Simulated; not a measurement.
A calculation on zinc-blende GaAs returned lattice constant a 5.603 Å, bulk modulus 74.8 GPa.

For reference: lattice constant a 5.64 Å (measured, static lattice: zero-point anharmonic expansion removed; as tabulated in Mejia-Rodriguez and Trickey (2018), arXiv:1807.09216); bulk modulus 76.7 GPa (measured, 0 K value with the zero-point phonon effect removed; as tabulated in Mejia-Rodriguez and Trickey (2018), arXiv:1807.09216).

Task: Which level of theory produced these numbers?
A) r²SCANh
B) PBEsol-D3(BJ)
C) PBE0
D) r²SCAN

Result: B, PBEsol-D3(BJ)

The others give: PBE0 5.677 Å, 73.5 GPa; r²SCAN 5.667 Å, 72.3 GPa; r²SCANh 5.655 Å, 75.4 GPa.

Unless a cell is named, each level is at its own relaxed cell (PBE0 22.87, PBEsol-D3(BJ) 21.99, r²SCAN 22.75, r²SCANh 22.60 Å³/atom).

The program's density-functional and Hartree–Fock values are scalar-relativistic unless marked +SOC, with PAW data made under PBE.
